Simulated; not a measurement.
fcc Sr was calculated with HSE06 (PAW).

Run with plane-wave cutoff 520 eV, 10×10×10 k mesh, Fermi–Dirac smearing of the program's default width, scalar-relativistic PAW data made under PBE.

Computed at the level's own relaxed cell.

```
CELL_PARAMETERS angstrom
      0.00000     3.05925     3.05925
      3.05925     0.00000     3.05925
      3.05925     3.05925     0.00000
ATOMIC_POSITIONS crystal
  Sr 0.00000 0.00000 0.00000
```

**Question.** Give the elastic tensor (Voigt notation, GPa, ions relaxed, in the Cartesian axes of the cell as printed).

**Answer.** 
```
   15.7     9.6     9.6     0.0     0.0     0.0
    9.6    15.7     9.6     0.0     0.0     0.0
    9.6     9.6    15.7     0.0     0.0     0.0
    0.0     0.0     0.0    10.9     0.0     0.0
    0.0     0.0     0.0     0.0    10.9     0.0
    0.0     0.0     0.0     0.0     0.0    10.9
```

Measured, for comparison: elastic constant C11 15 GPa (temperature not stated, not corrected to a static lattice; as tabulated in Mehl and Papaconstantopoulos (1996), arXiv:mtrl-th/9602003). Computed less measured: elastic constant C11 +4.7 %. A static lattice is as a rule a little smaller and stiffer than an uncorrected measurement, which can account for part of this in the elastic constant C11.

Note: hybrids on metals are sensitive to the k mesh.

Computed values are for the static lattice.
